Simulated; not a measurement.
With the unnamed program at the r²SCAN level (PAW), Al in the fcc (Cu type) structure (Fm-3m) relaxes to a = 3.992 Å. Al has 12 nearest neighbours from 2.82 Å (cuboctahedral).

Electronic character: metallic (no gap).

An equation-of-state fit gives a bulk modulus of 91.7 GPa. The relaxed-ion elastic constants in GPa are C11 = 142, C12 = 68.2, C44 = 45.6. The elastic constants imply a Debye temperature near 509 K.

Measured, for comparison: a (Å) 4.018 [static lattice; 0 K; as given in Daniel Mejia-Rodriguez, S. B. Trickey, Physical review. B. (2018), arXiv:1807.09216] against 3.992; B₀ (GPa) 80.8 [static lattice; 0 K; as given in H. Levämäki, M. P. J. Punkkinen, K. Kokko et al., Physical Review B (2014), arXiv:1402.3671] against 91.7; C11 (GPa) 114 [0 K or low temperature; 0 K; as given in Changle Li, Song Lu, Levente Vitos, Scripta Materialia (2021), arXiv:2102.01972] against 142. The calculation is for a static lattice.

Symmetry was held in the r²SCAN relaxation. As this level gives no gap, shear constants depend on the k-mesh and smearing (Fermi–Dirac, 0.1 eV here).

Potentials: the later of the program's two PAW sets.
